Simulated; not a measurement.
**The aluminium atom (doublet): density functionals in def2-TZVPP**

What do functionals of several rungs give for the aluminium atom (doublet)?

Program: an electronic-structure code, Gaussian basis. Level of theory: def2-TZVPP, all electrons in the functionals, frozen cores in the correlation of double hybrids and RPA. These are calculated values, not measurements.

Plan: SPW92, PBE, BLYP, revPBE, r2SCAN, B97M-V, PBE0, B3LYP, r2SCANh, r2SCAN0, BHLYP, CAM-B3LYP, wB97X-V, wB97M-V, HSE06, B2PLYP, PBE-QIDH, RPA-PBE.

## (1) The atom

A free atom, in its lowest state of this spin that the program finds.

1 atom, charge 0, spin multiplicity 2.

No dispersion term is added; B97M-V, wB97X-V, wB97M-V hold VV10 nonlocal correlation. B3LYP takes the VWN-RPA correlation. HSE06 is the plane-wave form.

## (2) SPW92 (unrestricted)

File in.yaml:

```yaml
crystal:
  periodic: [false, false, false]
  atoms:
    - {symbol: Al, position_ang: [0.000000, 0.000000, 0.000000]}
basis:
  gaussian: {orbitals: def2-TZVPP}
magnetization: {spin_polarized: true, initial_magnetization: 1}
hamiltonian: {xc: {name: SPW92}}
```

Started as:

```console
dft run in.yaml --threads 1 --pin off --events-out ev --progress --plain --max-ram 2393MiB
```

Output:

```text
Functional definition: SPW92
  name "SPW92"
  cite "Dirac, Proc. Camb. Phil. Soc. 26, 376 (1930) doi:10.1017/S0305004100016108"
  cite "Slater, Phys. Rev. 81, 385 (1951) doi:10.1103/PhysRev.81.385"
  cite "Perdew & Wang, Phys. Rev. B 45, 13244 (1992) doi:10.1103/PhysRevB.45.13244"
  exchange = slater_x
  correlation = pw_c
269 factors; their error is unknown
mean field evaluation 1: about -6566.2517 eV, gradient 2.2e0 eV
mean field evaluation 2: about -6566.2901 eV, gradient 6.3e-1 eV
mean field evaluation 4: about -6566.2901 eV, gradient 7.2e-2 eV
mean field evaluation 8: about -6566.2901 eV, gradient 1.3e-4 eV
mean field evaluation 16: about -6566.2901 eV, gradient 2.4e-5 eV
mean field evaluation 32: about -6566.2901 eV, gradient 4.0e-5 eV
mean field -6566.29012410 eV, -241.3067112694 hartree, gradient 8.1e-6 eV, S^2 0.751719; 2 other end points of the search recorded, 0 dependent functions left out
reference -6566.29014455 eV, -241.3067120208 hartree; 7, 6 occupied and 35, 36 virtual orbitals, 269 factors
Total energy: -6566.29014455 eV, -241.3067120208 hartree
```

It took 0.6 s on 1 thread of Arm Neoverse N1, shared host.

From the report: ⟨S²⟩ of the determinant 0.752 (pure doublet: 0.75).

## (3) PBE (unrestricted)

Edit in.yaml of step 2 so:

```diff
@@ -7,2 +7,3 @@
 magnetization: {spin_polarized: true, initial_magnetization: 1}
-hamiltonian: {xc: {name: SPW92}}
+hamiltonian: {xc: {name: PBE}}
+output: {orbitals: {seedname: orbitals}}
```

Same command.

Output:

```text
Functional definition: PBE
  name "PBE"
  cite "Perdew, Burke & Ernzerhof, Phys. Rev. Lett. 77, 3865 (1996) doi:10.1103/PhysRevLett.77.3865"
  parent pbe
  parameter kappa = 0.804
  parameter beta = 0.06672455060314922
  exchange = pbe_x(kappa = kappa, mu = beta*pi^2/3)
  correlation = pbe_c(beta = beta)
269 factors; their error is unknown
mean field evaluation 1: about -6591.2992 eV, gradient 1.9e0 eV
mean field evaluation 2: about -6591.3491 eV, gradient 5.4e-1 eV
mean field evaluation 4: about -6591.3525 eV, gradient 5.5e-2 eV
mean field evaluation 8: about -6591.3497 eV, gradient 3.6e-4 eV
mean field evaluation 16: about -6591.3497 eV, gradient 1.3e-4 eV
mean field evaluation 32: about -6591.3497 eV, gradient 1.6e-5 eV
mean field -6591.34970989 eV, -242.2276340610 hartree, gradient 1.2e-5 eV, S^2 0.755310; 4 other end points of the search recorded, 0 dependent functions left out
reference -6591.34973474 eV, -242.2276349745 hartree; 7, 6 occupied and 35, 36 virtual orbitals, 269 factors
Total energy: -6591.34973474 eV, -242.2276349745 hartree
```

It took 1.6 s on 1 thread of Arm Neoverse N1, shared host.

From the report: ⟨S²⟩ of the determinant 0.755 (pure doublet: 0.75).

## (4) BLYP (unrestricted)

Edit in.yaml of step 3 so:

```diff
@@ -7,3 +7,2 @@
 magnetization: {spin_polarized: true, initial_magnetization: 1}
-hamiltonian: {xc: {name: PBE}}
-output: {orbitals: {seedname: orbitals}}
+hamiltonian: {xc: {name: BLYP}}
```

Launched as before.

Output:

```text
Functional definition: BLYP
  name "BLYP"
  cite "Becke, Phys. Rev. A 38, 3098 (1988) doi:10.1103/PhysRevA.38.3098"
  cite "Lee, Yang & Parr, Phys. Rev. B 37, 785 (1988) doi:10.1103/PhysRevB.37.785"
  parameter beta = 0.0042
  parameter a = 0.04918
  parameter b = 0.132
  parameter c = 0.2533
  parameter d = 0.349
  exchange = b88_x(beta = beta)
  correlation = lyp_c(a = a, b = b, c = c, d = d)
269 factors; their error is unknown
mean field evaluation 1: about -6595.3008 eV, gradient 1.9e0 eV
mean field evaluation 2: about -6595.3481 eV, gradient 8.8e-1 eV
mean field evaluation 4: about -6595.3541 eV, gradient 4.9e-2 eV
mean field evaluation 8: about -6595.3513 eV, gradient 2.2e-4 eV
mean field evaluation 16: about -6595.3513 eV, gradient 5.1e-5 eV
mean field evaluation 32: about -6595.3513 eV, gradient 5.0e-5 eV
mean field -6595.35133106 eV, -242.3746909269 hartree, gradient 8.1e-6 eV, S^2 0.753876; 2 other end points of the search recorded, 0 dependent functions left out
reference -6595.35152584 eV, -242.3746980846 hartree; 7, 6 occupied and 35, 36 virtual orbitals, 269 factors
Total energy: -6595.35152584 eV, -242.3746980846 hartree
```

Wall time 1.2 s (1 thread of Arm Neoverse N1, shared host).

From the report: ⟨S²⟩ of the determinant 0.754 (pure doublet: 0.75).

## (5) revPBE (unrestricted)

Edit in.yaml of step 4 so:

```diff
@@ -7,2 +7,2 @@
 magnetization: {spin_polarized: true, initial_magnetization: 1}
-hamiltonian: {xc: {name: BLYP}}
+hamiltonian: {xc: {name: revPBE}}
```

Same command.

Output:

```text
Functional definition: revPBE
  name "revPBE"
  cite "Zhang & Yang, Phys. Rev. Lett. 80, 890 (1998) doi:10.1103/PhysRevLett.80.890"
  cite "Perdew, Burke & Ernzerhof, Phys. Rev. Lett. 77, 3865 (1996) doi:10.1103/PhysRevLett.77.3865"
  parameter kappa = 1.245
  parameter beta = 0.06672455060314922
  exchange = pbe_x(kappa = kappa, mu = beta*pi^2/3)
  correlation = pbe_c(beta = beta)
269 factors; their error is unknown
mean field evaluation 1: about -6593.6522 eV, gradient 1.9e0 eV
mean field evaluation 2: about -6593.7036 eV, gradient 5.4e-1 eV
mean field evaluation 4: about -6593.7069 eV, gradient 5.5e-2 eV
mean field evaluation 8: about -6593.7041 eV, gradient 5.0e-4 eV
mean field evaluation 16: about -6593.7041 eV, gradient 1.7e-4 eV
mean field evaluation 32: about -6593.7041 eV, gradient 1.8e-5 eV
mean field -6593.70406517 eV, -242.3141550218 hartree, gradient 1.7e-5 eV, S^2 0.756261; 4 other end points of the search recorded, 0 dependent functions left out
reference -6593.70409604 eV, -242.3141561562 hartree; 7, 6 occupied and 35, 36 virtual orbitals, 269 factors
Total energy: -6593.70409604 eV, -242.3141561562 hartree
```

Run time: 1.6 s. Hardware: 1 thread of Arm Neoverse N1, shared host.

From the report: ⟨S²⟩ of the determinant 0.756 (pure doublet: 0.75).

## (6) r2SCAN (unrestricted)

Edit in.yaml of step 5 so:

```diff
@@ -7,2 +7,2 @@
 magnetization: {spin_polarized: true, initial_magnetization: 1}
-hamiltonian: {xc: {name: revPBE}}
+hamiltonian: {xc: {name: r2SCAN}}
```

Launched as before.

Output:

```text
Functional definition: r2SCAN
  name "r2SCAN"
  cite "Furness, Kaplan, Ning, Perdew & Sun, J. Phys. Chem. Lett. 11, 8208 (2020) doi:10.1021/acs.jpclett.0c02405"
  cite "Furness, Kaplan, Ning, Perdew & Sun, J. Phys. Chem. Lett. 11, 9248 (2020) doi:10.1021/acs.jpclett.0c03077"
  parent r2scan
  parameter k0 = 0.174
  parameter k1 = 0.065
  parameter a1 = 4.9479
  exchange = r2scan_x(k0 = k0, k1 = k1, a1 = a1)
  correlation = r2scan_c
269 factors; their error is unknown
mean field evaluation 1: about -6594.0778 eV, gradient 2.1e0 eV
mean field evaluation 2: about -6594.1494 eV, gradient 6.2e-1 eV
mean field evaluation 4: about -6594.1543 eV, gradient 3.6e-2 eV
mean field evaluation 8: about -6594.1518 eV, gradient 1.3e-3 eV
mean field evaluation 16: about -6594.1518 eV, gradient 3.3e-2 eV
mean field evaluation 32: about -6594.1528 eV, gradient 5.5e-3 eV
mean field -6594.15184706 eV, -242.3306107030 hartree, gradient 6.9e-6 eV, S^2 0.762246; 9 other end points of the search recorded, 0 dependent functions left out
reference -6594.15185860 eV, -242.3306111268 hartree; 7, 6 occupied and 35, 36 virtual orbitals, 269 factors
Total energy: -6594.15185860 eV, -242.3306111268 hartree
```

It took 6 s on 1 thread of Arm Neoverse N1, shared host.

From the report: ⟨S²⟩ of the determinant 0.762 (pure doublet: 0.75).

## (7) B97M-V (unrestricted)

Edit in.yaml of step 6 so:

```diff
@@ -7,2 +7,2 @@
 magnetization: {spin_polarized: true, initial_magnetization: 1}
-hamiltonian: {xc: {name: r2SCAN}}
+hamiltonian: {xc: {name: B97M-V}}
```

Same command.

Output, shortened:

```text
Functional definition: B97M-V
  name "B97M-V"
  cite "Mardirossian & Head-Gordon, J. Chem. Phys. 142, 074111 (2015) doi:10.1063/1.4907719"
  cite "Becke, J. Chem. Phys. 107, 8554 (1997) doi:10.1063/1.475007"
  cite "Vydrov & Van Voorhis, J. Chem. Phys. 133, 244103 (2010) doi:10.1063/1.3521275"
  # Of w^i u^j: cxij and so on, Table III.
[...]
  gx(w, u) = cx00 + cx01*u + cx02*u^2 + (cx10 + cx11*u)*w
  gss(w, u) = css00 + css02*u^2 + css10*w + (css32*w^3 + css42*w^4)*u^2
  gos(w, u) = cos00 + cos01*u + cos03*u^3 + cos10*w + cos32*w^3*u^2
[...]
      + integral(e_c_pw_mod_opposite_spin*gos(b97_w_opposite, b97_u_opposite)) + vv10(b, c)
269 factors; their error is unknown
[...]
mean field -6593.24991170 eV, -242.2974651895 hartree, gradient 3.3e-5 eV, S^2 0.752745; 2 other end points of the search recorded, 0 dependent functions left out
reference -6593.24994688 eV, -242.2974664826 hartree; 7, 6 occupied and 35, 36 virtual orbitals, 269 factors
Total energy: -6593.24994688 eV, -242.2974664826 hartree
```

Run time: 3.3 s. Hardware: 1 thread of Arm Neoverse N1, shared host.

From the report: ⟨S²⟩ of the determinant 0.753 (pure doublet: 0.75).

## (8) PBE0 (unrestricted)

Edit in.yaml of step 7 so:

```diff
@@ -7,2 +7,3 @@
 magnetization: {spin_polarized: true, initial_magnetization: 1}
-hamiltonian: {xc: {name: B97M-V}}
+hamiltonian: {xc: {name: PBE0}}
+output: {orbitals: {seedname: orbitals}}
```

Same command.

Output:

```text
Functional definition: PBE0
  name "PBE0"
  cite "Adamo & Barone, J. Chem. Phys. 110, 6158 (1999) doi:10.1063/1.478522"
  cite "Perdew, Burke & Ernzerhof, Phys. Rev. Lett. 77, 3865 (1996) doi:10.1103/PhysRevLett.77.3865"
  parent pbe
  parameter a = 0.25
  parameter kappa = 0.804
  parameter beta = 0.06672455060314922
  exchange = (1 - a)*pbe_x(kappa = kappa, mu = beta*pi^2/3) + a*exact_x
  correlation = pbe_c(beta = beta)
300 factors; their error is unknown
mean field evaluation 1: about -6591.8708 eV, gradient 1.8e0 eV
mean field evaluation 2: about -6591.9167 eV, gradient 4.5e-1 eV
mean field evaluation 4: about -6591.9205 eV, gradient 3.8e-2 eV
mean field evaluation 8: about -6591.9307 eV, gradient 6.5e-4 eV
mean field -6591.93069081 eV, -242.2489847163 hartree, gradient 4.6e-5 eV, S^2 0.757228; 0 other end points of the search recorded, 0 dependent functions left out
reference -6591.93070944 eV, -242.2489854009 hartree; 7, 6 occupied and 35, 36 virtual orbitals, 300 factors
Total energy: -6591.93070944 eV, -242.2489854009 hartree
```

It took 0.6 s on 1 thread of Arm Neoverse N1, shared host.

From the report: ⟨S²⟩ of the determinant 0.757 (pure doublet: 0.75).

## (9) B3LYP (unrestricted)

Edit in.yaml of step 8 so:

```diff
@@ -7,3 +7,2 @@
 magnetization: {spin_polarized: true, initial_magnetization: 1}
-hamiltonian: {xc: {name: PBE0}}
-output: {orbitals: {seedname: orbitals}}
+hamiltonian: {xc: {name: B3LYP}}
```

Same command.

Output, shortened:

```text
Functional definition: B3LYP
  name "B3LYP"
  cite "Stephens, Devlin, Chabalowski & Frisch, J. Phys. Chem. 98, 11623 (1994) doi:10.1021/j100096a001"
  cite "Becke, Phys. Rev. A 38, 3098 (1988) doi:10.1103/PhysRevA.38.3098"
  cite "Lee, Yang & Parr, Phys. Rev. B 37, 785 (1988) doi:10.1103/PhysRevB.37.785"
  cite "Vosko, Wilk & Nusair, Can. J. Phys. 58, 1200 (1980) doi:10.1139/p80-159"
[...]
293 factors; their error is unknown
[...]
mean field -6595.70262172 eV, -242.3876006202 hartree, gradient 2.5e-5 eV, S^2 0.754869; 1 other end points of the search recorded, 0 dependent functions left out
reference -6595.70276698 eV, -242.3876059585 hartree; 7, 6 occupied and 35, 36 virtual orbitals, 293 factors
Total energy: -6595.70276698 eV, -242.3876059585 hartree
```

Wall time 1.1 s (1 thread of Arm Neoverse N1, shared host).

From the report: ⟨S²⟩ of the determinant 0.755 (pure doublet: 0.75).

## (10) r2SCANh (unrestricted)

Edit in.yaml of step 9 so:

```diff
@@ -7,2 +7,2 @@
 magnetization: {spin_polarized: true, initial_magnetization: 1}
-hamiltonian: {xc: {name: B3LYP}}
+hamiltonian: {xc: {name: r2SCANh}}
```

The command is unchanged.

Output, shortened:

```text
Functional definition: r2SCANh
  name "r2SCANh"
  cite "Bursch, Neugebauer, Ehlert & Grimme, J. Chem. Phys. 156, 134105 (2022) doi:10.1063/5.0086040"
  cite "Furness, Kaplan, Ning, Perdew & Sun, J. Phys. Chem. Lett. 11, 8208 (2020) doi:10.1021/acs.jpclett.0c02405"
  cite "Furness, Kaplan, Ning, Perdew & Sun, J. Phys. Chem. Lett. 11, 9248 (2020) doi:10.1021/acs.jpclett.0c03077"
  parent r2scan
[...]
269 factors; their error is unknown
[...]
mean field -6594.12347456 eV, -242.3295680326 hartree, gradient 1.6e-5 eV, S^2 0.762376; 1 other end points of the search recorded, 0 dependent functions left out
reference -6594.12348502 eV, -242.3295684171 hartree; 7, 6 occupied and 35, 36 virtual orbitals, 269 factors
Total energy: -6594.12348502 eV, -242.3295684171 hartree
```

It took 2.7 s on 1 thread of Arm Neoverse N1, shared host.

From the report: ⟨S²⟩ of the determinant 0.762 (pure doublet: 0.75).

[end of part 1 of 2]
